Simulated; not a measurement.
# BNH3 (quartet): wB97M-V, B2PLYP, RPA-PBE over a scan of the distance B1–H4 along a hydrogen transfer, cc-pVDZ, part 2 of 3

Gaussian basis; cc-pVDZ, all electrons in the functionals, frozen cores in the correlation of double hybrids and RPA. The steps go on from the part before.

## 9. wB97M-V, 1.706 Å

The input, in.yaml:

```yaml
crystal:
  periodic: [false, false, false]
  atoms:
    - {symbol: B, position_ang: [-1.443297, 0.000000, 0.000000]}
    - {symbol: H, position_ang: [-2.040030, 1.033571, 0.000000]}
    - {symbol: H, position_ang: [-2.040030, -1.033571, 0.000000]}
    - {symbol: H, position_ang: [0.262703, 0.000000, 0.000000]}
    - {symbol: N, position_ang: [1.388703, 0.000000, 0.000000]}
basis:
  gaussian: {orbitals: cc-pVDZ}
magnetization: {spin_polarized: true, initial_magnetization: 3}
hamiltonian: {xc: {name: wB97M-V}}
output: {forces: true, orbitals: {seedname: orbitals}}
```

Started as:

```
> dft run in.yaml --threads 1 --pin off --events-out ev --progress --plain --max-ram 2393MiB
```

Output:

```text
Functional definition: wB97M-V
  name "wB97M-V"
  cite "Mardirossian & Head-Gordon, J. Chem. Phys. 144, 214110 (2016) doi:10.1063/1.4952647"
  cite "Becke, J. Chem. Phys. 107, 8554 (1997) doi:10.1063/1.475007"
  cite "Vydrov & Van Voorhis, J. Chem. Phys. 133, 244103 (2010) doi:10.1063/1.3521275"
  # Of w^i u^j: cxij and so on, Table III.
  parameter omega = 0.3/bohr
  parameter cx = 0.15
  parameter cx01 = 1.007
  parameter cx10 = 0.259
  parameter css00 = 0.443
  parameter css04 = -1.437
  parameter css10 = -4.535
  parameter css20 = -3.390
  parameter css43 = 4.278
  parameter cos00 = 1.000
  parameter cos10 = 1.358
  parameter cos20 = 2.924
  parameter cos21 = -8.812
  parameter cos60 = -1.390
  parameter cos61 = 9.142
  parameter b = 6.0
  parameter c = 0.01
  gx(w, u) = 1 - cx + cx01*u + cx10*w
  gss(w, u) = css00 + css04*u^4 + css10*w + css20*w^2 + css43*w^4*u^3
  gos(w, u) = cos00 + cos10*w + (cos20 + cos21*u)*w^2 + (cos60 + cos61*u)*w^6
  exchange = spin_sum(e_x_unif_sr(omega)*gx(b97_w, b97_u_x)) + cx*exact_x_sr(omega) + exact_x_lr(omega)
  correlation = spin_sum(e_c_pw_mod_same_spin*gss(b97_w, b97_u_same))
      + integral(e_c_pw_mod_opposite_spin*gos(b97_w_opposite, b97_u_opposite)) + vv10(b, c)
399 factors; integrals over basis functions are off by at most 1.3e-3 eV
136 factors; integrals over basis functions are off by at most 1.4e-5 eV
mean field evaluation 1: about -2206.4460 eV, gradient 7.9e0 eV
mean field evaluation 2: about -2206.7741 eV, gradient 3.6e0 eV
mean field evaluation 4: about -2206.8609 eV, gradient 2.3e-1 eV
mean field evaluation 8: about -2206.8636 eV, gradient 1.4e-2 eV
mean field evaluation 16: about -2206.7265 eV, gradient 1.6e0 eV
mean field -2206.86357632 eV, -81.1007405639 hartree, gradient 4.1e-5 eV, S^2 3.759335; 1 other end points of the search recorded, 0 dependent functions left out
the calculation of the forces begins
reference -2206.86360593 eV, -81.1007416522 hartree; 9, 6 occupied and 34, 37 virtual orbitals, 399 factors
Total energy: -2206.86360593 eV, -81.1007416522 hartree
Atom 0 at    -1.443297     0.000000     0.000000 Å, force    -0.292930    -0.000000     0.000000 eV/Å
Atom 1 at    -2.040030     1.033571     0.000000 Å, force     0.142524     0.346193     0.000000 eV/Å
Atom 2 at    -2.040030    -1.033571     0.000000 Å, force     0.142524    -0.346193     0.000000 eV/Å
Atom 3 at     0.262703     0.000000     0.000000 Å, force    -0.361752     0.000000    -0.000000 eV/Å
Atom 4 at     1.388703     0.000000     0.000000 Å, force     0.369634    -0.000000     0.000000 eV/Å
Dipole moment:    -0.322882     0.000000    -0.000000 e Å
```

Wall time 3.7 s (1 thread of Arm Neoverse V1, shared host).

From the report: ⟨S²⟩ of the determinant 3.759 (pure quartet: 3.75).

From 1.194 Å: +76.3 kJ/mol.

## 10. wB97M-V, 1.792 Å

The input, in.yaml:

```yaml
crystal:
  periodic: [false, false, false]
  atoms:
    - {symbol: B, position_ang: [-1.446410, 0.000000, 0.000000]}
    - {symbol: H, position_ang: [-2.043144, 1.033571, 0.000000]}
    - {symbol: H, position_ang: [-2.043144, -1.033571, 0.000000]}
    - {symbol: H, position_ang: [0.345590, 0.000000, 0.000000]}
    - {symbol: N, position_ang: [1.385590, 0.000000, 0.000000]}
basis:
  gaussian: {orbitals: cc-pVDZ}
magnetization: {spin_polarized: true, initial_magnetization: 3}
hamiltonian: {xc: {name: wB97M-V}}
output: {orbitals: {seedname: orbitals}}
```

Same command.

Output (excerpt; [...] marks lines left out):

```text
Functional definition: wB97M-V
  name "wB97M-V"
  cite "Mardirossian & Head-Gordon, J. Chem. Phys. 144, 214110 (2016) doi:10.1063/1.4952647"
  cite "Becke, J. Chem. Phys. 107, 8554 (1997) doi:10.1063/1.475007"
  cite "Vydrov & Van Voorhis, J. Chem. Phys. 133, 244103 (2010) doi:10.1063/1.3521275"
  # Of w^i u^j: cxij and so on, Table III.
[...]
  gx(w, u) = 1 - cx + cx01*u + cx10*w
[...]
398 factors; integrals over basis functions are off by at most 1.4e-3 eV
136 factors; integrals over basis functions are off by at most 1.4e-5 eV
[...]
mean field -2206.78468870 eV, -81.0978414973 hartree, gradient 8.1e-5 eV, S^2 3.757151; 1 other end points of the search recorded, 0 dependent functions left out
reference -2206.78471830 eV, -81.0978425852 hartree; 9, 6 occupied and 34, 37 virtual orbitals, 398 factors
Total energy: -2206.78471830 eV, -81.0978425852 hartree
```

Run time: 3.1 s. Hardware: 1 thread of Arm Neoverse V1, shared host.

From the report: ⟨S²⟩ of the determinant 3.757 (pure quartet: 3.75).

From 1.194 Å: +83.9 kJ/mol.

## 11. B2PLYP, 1.110 Å

The input, in.yaml:

```yaml
crystal:
  periodic: [false, false, false]
  atoms:
    - {symbol: B, position_ang: [-1.421720, 0.000000, 0.000000]}
    - {symbol: H, position_ang: [-2.018453, 1.033571, 0.000000]}
    - {symbol: H, position_ang: [-2.018453, -1.033571, 0.000000]}
    - {symbol: H, position_ang: [-0.311720, 0.000000, 0.000000]}
    - {symbol: N, position_ang: [1.410280, 0.000000, 0.000000]}
basis:
  gaussian: {orbitals: cc-pVDZ}
magnetization: {spin_polarized: true, initial_magnetization: 3}
hamiltonian: {xc: {name: B2PLYP}}
correlation: {electrons: outside_noble_gas}
```

Launched as before.

Output (excerpt; [...] marks lines left out):

```text
Functional definition: B2PLYP
  name "B2PLYP"
  cite "Grimme, J. Chem. Phys. 124, 034108 (2006) doi:10.1063/1.2148954"
  cite "Becke, Phys. Rev. A 38, 3098 (1988) doi:10.1103/PhysRevA.38.3098"
  cite "Lee, Yang & Parr, Phys. Rev. B 37, 785 (1988) doi:10.1103/PhysRevB.37.785"
[...]
395 factors; integrals over basis functions are off by at most 1.7e-3 eV
[...]
mean field -2205.11205846 eV, -81.0363734698 hartree, gradient 1.4e-6 eV, S^2 3.754468; 0 other end points of the search recorded, 0 dependent functions left out
2 core orbitals not correlated: weight in the atoms' cores, before any rotation towards them, 1.000 or more for the frozen orbitals, at most 0.000 for the correlated occupied ones
reference -2205.11217467 eV, -81.0363777405 hartree; 7, 4 occupied and 34, 37 virtual orbitals, 395 factors
second order -5.51693631 eV of doubles, -0.00000000 eV of singles
Total energy: -2206.60174748 eV, -81.0911185314 hartree
```

Wall time 0.93 s (1 thread of Arm Neoverse V1, shared host).

From the report: ⟨S²⟩ of the determinant 3.754 (pure quartet: 3.75).

## 12. B2PLYP, 1.194 Å

The input, in.yaml:

```yaml
crystal:
  periodic: [false, false, false]
  atoms:
    - {symbol: B, position_ang: [-1.424742, 0.000000, 0.000000]}
    - {symbol: H, position_ang: [-2.021475, 1.033571, 0.000000]}
    - {symbol: H, position_ang: [-2.021475, -1.033571, 0.000000]}
    - {symbol: H, position_ang: [-0.231276, 0.000000, 0.000000]}
    - {symbol: N, position_ang: [1.407258, 0.000000, 0.000000]}
basis:
  gaussian: {orbitals: cc-pVDZ}
magnetization: {spin_polarized: true, initial_magnetization: 3}
hamiltonian: {xc: {name: B2PLYP}}
correlation: {electrons: outside_noble_gas}
```

Launched as before.

Output (excerpt; [...] marks lines left out):

```text
Functional definition: B2PLYP
  name "B2PLYP"
  cite "Grimme, J. Chem. Phys. 124, 034108 (2006) doi:10.1063/1.2148954"
  cite "Becke, Phys. Rev. A 38, 3098 (1988) doi:10.1103/PhysRevA.38.3098"
  cite "Lee, Yang & Parr, Phys. Rev. B 37, 785 (1988) doi:10.1103/PhysRevB.37.785"
[...]
397 factors; integrals over basis functions are off by at most 1.5e-3 eV
[...]
mean field -2205.13953718 eV, -81.0373832941 hartree, gradient 4.9e-6 eV, S^2 3.755711; 0 other end points of the search recorded, 0 dependent functions left out
2 core orbitals not correlated: weight in the atoms' cores, before any rotation towards them, 1.000 or more for the frozen orbitals, at most 0.000 for the correlated occupied ones
reference -2205.13965318 eV, -81.0373875572 hartree; 7, 4 occupied and 34, 37 virtual orbitals, 397 factors
second order -5.60144609 eV of doubles, -0.00000000 eV of singles
Total energy: -2206.65204363 eV, -81.0929668809 hartree
```

Wall time 0.93 s (1 thread of Arm Neoverse V1, shared host).

From the report: ⟨S²⟩ of the determinant 3.756 (pure quartet: 3.75).

## 13. B2PLYP, 1.279 Å

The input, in.yaml:

```yaml
crystal:
  periodic: [false, false, false]
  atoms:
    - {symbol: B, position_ang: [-1.427838, 0.000000, 0.000000]}
    - {symbol: H, position_ang: [-2.024572, 1.033571, 0.000000]}
    - {symbol: H, position_ang: [-2.024572, -1.033571, 0.000000]}
    - {symbol: H, position_ang: [-0.148838, 0.000000, 0.000000]}
    - {symbol: N, position_ang: [1.404162, 0.000000, 0.000000]}
basis:
  gaussian: {orbitals: cc-pVDZ}
magnetization: {spin_polarized: true, initial_magnetization: 3}
hamiltonian: {xc: {name: B2PLYP}}
correlation: {electrons: outside_noble_gas}
```

Same command.

Output (excerpt; [...] marks lines left out):

```text
Functional definition: B2PLYP
  name "B2PLYP"
  cite "Grimme, J. Chem. Phys. 124, 034108 (2006) doi:10.1063/1.2148954"
  cite "Becke, Phys. Rev. A 38, 3098 (1988) doi:10.1103/PhysRevA.38.3098"
  cite "Lee, Yang & Parr, Phys. Rev. B 37, 785 (1988) doi:10.1103/PhysRevB.37.785"
[...]
399 factors; integrals over basis functions are off by at most 1.2e-3 eV
[...]
mean field -2204.99210514 eV, -81.0319652667 hartree, gradient 4.9e-6 eV, S^2 3.758211; 0 other end points of the search recorded, 0 dependent functions left out
2 core orbitals not correlated: weight in the atoms' cores, before any rotation towards them, 1.000 or more for the frozen orbitals, at most 0.000 for the correlated occupied ones
reference -2204.99222094 eV, -81.0319695223 hartree; 7, 4 occupied and 34, 37 virtual orbitals, 399 factors
second order -5.70702181 eV of doubles, -0.00000000 eV of singles
Total energy: -2206.53311683 eV, -81.0885964017 hartree
```

Run time: 0.93 s. Hardware: 1 thread of Arm Neoverse V1, shared host.

From the report: ⟨S²⟩ of the determinant 3.758 (pure quartet: 3.75).

From 1.194 Å: +11.5 kJ/mol.

## 14. B2PLYP, 1.364 Å

The input, in.yaml:

```yaml
crystal:
  periodic: [false, false, false]
  atoms:
    - {symbol: B, position_ang: [-1.430915, 0.000000, 0.000000]}
    - {symbol: H, position_ang: [-2.027649, 1.033571, 0.000000]}
    - {symbol: H, position_ang: [-2.027649, -1.033571, 0.000000]}
    - {symbol: H, position_ang: [-0.066915, 0.000000, 0.000000]}
    - {symbol: N, position_ang: [1.401085, 0.000000, 0.000000]}
basis:
  gaussian: {orbitals: cc-pVDZ}
magnetization: {spin_polarized: true, initial_magnetization: 3}
hamiltonian: {xc: {name: B2PLYP}}
correlation: {electrons: outside_noble_gas}
```

Launched as before.

Output (excerpt; [...] marks lines left out):

```text
Functional definition: B2PLYP
  name "B2PLYP"
  cite "Grimme, J. Chem. Phys. 124, 034108 (2006) doi:10.1063/1.2148954"
  cite "Becke, Phys. Rev. A 38, 3098 (1988) doi:10.1103/PhysRevA.38.3098"
  cite "Lee, Yang & Parr, Phys. Rev. B 37, 785 (1988) doi:10.1103/PhysRevB.37.785"
[...]
399 factors; integrals over basis functions are off by at most 1.2e-3 eV
[...]
mean field -2204.75626218 eV, -81.0232981976 hartree, gradient 7.2e-6 eV, S^2 3.762712; 0 other end points of the search recorded, 0 dependent functions left out
2 core orbitals not correlated: weight in the atoms' cores, before any rotation towards them, 1.000 or more for the frozen orbitals, at most 0.000 for the correlated occupied ones
reference -2204.75637783 eV, -81.0233024477 hartree; 7, 4 occupied and 34, 37 virtual orbitals, 399 factors
second order -5.82749764 eV of doubles, -0.00000000 eV of singles
Total energy: -2206.32980219 eV, -81.0811247265 hartree
```

Wall time 0.93 s (1 thread of Arm Neoverse V1, shared host).

From the report: ⟨S²⟩ of the determinant 3.763 (pure quartet: 3.75).

From 1.194 Å: +31.1 kJ/mol.

## 15. B2PLYP, 1.450 Å

The input, in.yaml:

```yaml
crystal:
  periodic: [false, false, false]
  atoms:
    - {symbol: B, position_ang: [-1.434029, 0.000000, 0.000000]}
    - {symbol: H, position_ang: [-2.030762, 1.033571, 0.000000]}
    - {symbol: H, position_ang: [-2.030762, -1.033571, 0.000000]}
    - {symbol: H, position_ang: [0.015971, 0.000000, 0.000000]}
    - {symbol: N, position_ang: [1.397971, 0.000000, 0.000000]}
basis:
  gaussian: {orbitals: cc-pVDZ}
magnetization: {spin_polarized: true, initial_magnetization: 3}
hamiltonian: {xc: {name: B2PLYP}}
correlation: {electrons: outside_noble_gas}
```

Same command.

Output (excerpt; [...] marks lines left out):

```text
Functional definition: B2PLYP
  name "B2PLYP"
  cite "Grimme, J. Chem. Phys. 124, 034108 (2006) doi:10.1063/1.2148954"
  cite "Becke, Phys. Rev. A 38, 3098 (1988) doi:10.1103/PhysRevA.38.3098"
  cite "Lee, Yang & Parr, Phys. Rev. B 37, 785 (1988) doi:10.1103/PhysRevB.37.785"
[...]
397 factors; integrals over basis functions are off by at most 1.2e-3 eV
[...]
mean field -2204.50827073 eV, -81.0141846798 hartree, gradient 2.1e-6 eV, S^2 3.769206; 0 other end points of the search recorded, 0 dependent functions left out
2 core orbitals not correlated: weight in the atoms' cores, before any rotation towards them, 1.000 or more for the frozen orbitals, at most 0.000 for the correlated occupied ones
reference -2204.50838628 eV, -81.0141889264 hartree; 7, 4 occupied and 34, 37 virtual orbitals, 397 factors
second order -5.95059706 eV of doubles, -0.00000000 eV of singles
Total energy: -2206.11504749 eV, -81.0732326367 hartree
```

Wall time 0.96 s (1 thread of Arm Neoverse V1, shared host).

From the report: ⟨S²⟩ of the determinant 3.769 (pure quartet: 3.75).

From 1.194 Å: +51.8 kJ/mol.

## 16. B2PLYP, 1.535 Å

The input, in.yaml:

```yaml
crystal:
  periodic: [false, false, false]
  atoms:
    - {symbol: B, position_ang: [-1.437106, 0.000000, 0.000000]}
    - {symbol: H, position_ang: [-2.033839, 1.033571, 0.000000]}
    - {symbol: H, position_ang: [-2.033839, -1.033571, 0.000000]}
    - {symbol: H, position_ang: [0.097894, 0.000000, 0.000000]}
    - {symbol: N, position_ang: [1.394894, 0.000000, 0.000000]}
basis:
  gaussian: {orbitals: cc-pVDZ}
magnetization: {spin_polarized: true, initial_magnetization: 3}
hamiltonian: {xc: {name: B2PLYP}}
correlation: {electrons: outside_noble_gas}
```

The command is unchanged.

Output (excerpt; [...] marks lines left out):

```text
Functional definition: B2PLYP
  name "B2PLYP"
  cite "Grimme, J. Chem. Phys. 124, 034108 (2006) doi:10.1063/1.2148954"
  cite "Becke, Phys. Rev. A 38, 3098 (1988) doi:10.1103/PhysRevA.38.3098"
  cite "Lee, Yang & Parr, Phys. Rev. B 37, 785 (1988) doi:10.1103/PhysRevB.37.785"
[...]
397 factors; integrals over basis functions are off by at most 1.2e-3 eV
[...]
mean field -2204.32575348 eV, -81.0074772949 hartree, gradient 2.4e-6 eV, S^2 3.774349; 0 other end points of the search recorded, 0 dependent functions left out
2 core orbitals not correlated: weight in the atoms' cores, before any rotation towards them, 1.000 or more for the frozen orbitals, at most 0.000 for the correlated occupied ones
reference -2204.32586898 eV, -81.0074815392 hartree; 7, 4 occupied and 34, 37 virtual orbitals, 397 factors
second order -6.04287537 eV of doubles, -0.00000000 eV of singles
Total energy: -2205.95744533 eV, -81.0674408641 hartree
```

It took 0.96 s on 1 thread of Arm Neoverse V1, shared host.

From the report: ⟨S²⟩ of the determinant 3.774 (pure quartet: 3.75).

From 1.194 Å: +67.0 kJ/mol.

## 17. B2PLYP, 1.621 Å

The input, in.yaml:

```yaml
crystal:
  periodic: [false, false, false]
  atoms:
    - {symbol: B, position_ang: [-1.440220, 0.000000, 0.000000]}
    - {symbol: H, position_ang: [-2.036953, 1.033571, 0.000000]}
    - {symbol: H, position_ang: [-2.036953, -1.033571, 0.000000]}
    - {symbol: H, position_ang: [0.180780, 0.000000, 0.000000]}
    - {symbol: N, position_ang: [1.391780, 0.000000, 0.000000]}
basis:
  gaussian: {orbitals: cc-pVDZ}
magnetization: {spin_polarized: true, initial_magnetization: 3}
hamiltonian: {xc: {name: B2PLYP}}
correlation: {electrons: outside_noble_gas}
```

Launched as before.

Output (excerpt; [...] marks lines left out):

```text
Functional definition: B2PLYP
  name "B2PLYP"
  cite "Grimme, J. Chem. Phys. 124, 034108 (2006) doi:10.1063/1.2148954"
  cite "Becke, Phys. Rev. A 38, 3098 (1988) doi:10.1103/PhysRevA.38.3098"
  cite "Lee, Yang & Parr, Phys. Rev. B 37, 785 (1988) doi:10.1103/PhysRevB.37.785"
[...]
399 factors; integrals over basis functions are off by at most 1.3e-3 eV
[...]
mean field -2204.24478007 eV, -81.0045015770 hartree, gradient 1.7e-6 eV, S^2 3.773674; 0 other end points of the search recorded, 0 dependent functions left out
2 core orbitals not correlated: weight in the atoms' cores, before any rotation towards them, 1.000 or more for the frozen orbitals, at most 0.000 for the correlated occupied ones
reference -2204.24489549 eV, -81.0045058184 hartree; 7, 4 occupied and 34, 37 virtual orbitals, 399 factors
second order -6.06817193 eV of doubles, -0.00000000 eV of singles
Total energy: -2205.88330191 eV, -81.0647161438 hartree
```

It took 0.96 s on 1 thread of Arm Neoverse V1, shared host.

From the report: ⟨S²⟩ of the determinant 3.774 (pure quartet: 3.75).

From 1.194 Å: +74.2 kJ/mol.

## 18. B2PLYP, 1.706 Å

The input, in.yaml:

```yaml
crystal:
  periodic: [false, false, false]
  atoms:
    - {symbol: B, position_ang: [-1.443297, 0.000000, 0.000000]}
    - {symbol: H, position_ang: [-2.040030, 1.033571, 0.000000]}
    - {symbol: H, position_ang: [-2.040030, -1.033571, 0.000000]}
    - {symbol: H, position_ang: [0.262703, 0.000000, 0.000000]}
    - {symbol: N, position_ang: [1.388703, 0.000000, 0.000000]}
basis:
  gaussian: {orbitals: cc-pVDZ}
magnetization: {spin_polarized: true, initial_magnetization: 3}
hamiltonian: {xc: {name: B2PLYP}}
correlation: {electrons: outside_noble_gas}
```

The command is unchanged.

Output (excerpt; [...] marks lines left out):

```text
Functional definition: B2PLYP
  name "B2PLYP"
  cite "Grimme, J. Chem. Phys. 124, 034108 (2006) doi:10.1063/1.2148954"
  cite "Becke, Phys. Rev. A 38, 3098 (1988) doi:10.1103/PhysRevA.38.3098"
  cite "Lee, Yang & Parr, Phys. Rev. B 37, 785 (1988) doi:10.1103/PhysRevB.37.785"
[...]
399 factors; integrals over basis functions are off by at most 1.3e-3 eV
[...]
mean field -2204.23944615 eV, -81.0043055589 hartree, gradient 1.3e-6 eV, S^2 3.768350; 2 other end points of the search recorded, 0 dependent functions left out
2 core orbitals not correlated: weight in the atoms' cores, before any rotation towards them, 1.000 or more for the frozen orbitals, at most 0.000 for the correlated occupied ones
reference -2204.23956151 eV, -81.0043097984 hartree; 7, 4 occupied and 34, 37 virtual orbitals, 399 factors
second order -6.01179417 eV of doubles, -0.00000000 eV of singles
Total energy: -2205.86274594 eV, -81.0639607258 hartree
```

Wall time 1.1 s (1 thread of Arm Neoverse V1, shared host).

From the report: ⟨S²⟩ of the determinant 3.768 (pure quartet: 3.75).

From 1.194 Å: +76.2 kJ/mol.

## 19. B2PLYP, 1.792 Å

The input, in.yaml:

```yaml
crystal:
  periodic: [false, false, false]
  atoms:
    - {symbol: B, position_ang: [-1.446410, 0.000000, 0.000000]}
    - {symbol: H, position_ang: [-2.043144, 1.033571, 0.000000]}
    - {symbol: H, position_ang: [-2.043144, -1.033571, 0.000000]}
    - {symbol: H, position_ang: [0.345590, 0.000000, 0.000000]}
    - {symbol: N, position_ang: [1.385590, 0.000000, 0.000000]}
basis:
  gaussian: {orbitals: cc-pVDZ}
magnetization: {spin_polarized: true, initial_magnetization: 3}
hamiltonian: {xc: {name: B2PLYP}}
correlation: {electrons: outside_noble_gas}
```

Launched as before.

Output (excerpt; [...] marks lines left out):

```text
Functional definition: B2PLYP
  name "B2PLYP"
  cite "Grimme, J. Chem. Phys. 124, 034108 (2006) doi:10.1063/1.2148954"
  cite "Becke, Phys. Rev. A 38, 3098 (1988) doi:10.1103/PhysRevA.38.3098"
  cite "Lee, Yang & Parr, Phys. Rev. B 37, 785 (1988) doi:10.1103/PhysRevB.37.785"
[...]
398 factors; integrals over basis functions are off by at most 1.4e-3 eV
[...]
mean field -2204.20265511 eV, -81.0029535129 hartree, gradient 5.7e-6 eV, S^2 3.763121; 2 other end points of the search recorded, 0 dependent functions left out
2 core orbitals not correlated: weight in the atoms' cores, before any rotation towards them, 1.000 or more for the frozen orbitals, at most 0.000 for the correlated occupied ones
reference -2204.20277055 eV, -81.0029577556 hartree; 7, 4 occupied and 34, 37 virtual orbitals, 398 factors
second order -5.89953083 eV of doubles, -0.00000000 eV of singles
Total energy: -2205.79564388 eV, -81.0614947706 hartree
```

Run time: 1.1 s. Hardware: 1 thread of Arm Neoverse V1, shared host.

From the report: ⟨S²⟩ of the determinant 3.763 (pure quartet: 3.75).

From 1.194 Å: +82.6 kJ/mol.

## 20. RPA-PBE, 1.110 Å

The input, in.yaml:

```yaml
crystal:
  periodic: [false, false, false]
  atoms:
    - {symbol: B, position_ang: [-1.421720, 0.000000, 0.000000]}
    - {symbol: H, position_ang: [-2.018453, 1.033571, 0.000000]}
    - {symbol: H, position_ang: [-2.018453, -1.033571, 0.000000]}
    - {symbol: H, position_ang: [-0.311720, 0.000000, 0.000000]}
    - {symbol: N, position_ang: [1.410280, 0.000000, 0.000000]}
basis:
  gaussian: {orbitals: cc-pVDZ}
magnetization: {spin_polarized: true, initial_magnetization: 3}
hamiltonian: {xc: {name: PBE}}
correlation: {method: rpa, electrons: outside_noble_gas}
```

Launched as before.

Output (excerpt; [...] marks lines left out):

```text
Functional definition: PBE
  name "PBE"
  cite "Perdew, Burke & Ernzerhof, Phys. Rev. Lett. 77, 3865 (1996) doi:10.1103/PhysRevLett.77.3865"
  parent pbe
[...]
395 factors; integrals over basis functions are off by at most 1.7e-3 eV
[...]
mean field -2205.29801866 eV, -81.0432073812 hartree, gradient 2.8e-6 eV, S^2 3.752274; 0 other end points of the search recorded, 0 dependent functions left out
2 core orbitals not correlated: weight in the atoms' cores, before any rotation towards them, 1.000 or more for the frozen orbitals, at most 0.000 for the correlated occupied ones
reference -2196.98082302 eV, -80.7375560788 hartree; 7, 4 occupied and 34, 37 virtual orbitals, 395 factors
Total energy: -2206.56921553 eV, -81.0899230045 hartree
```

Wall time 0.87 s (1 thread of Arm Neoverse V1, shared host).

From the report: ⟨S²⟩ of the determinant 3.752 (pure quartet: 3.75).

[end of part 2 of 3]
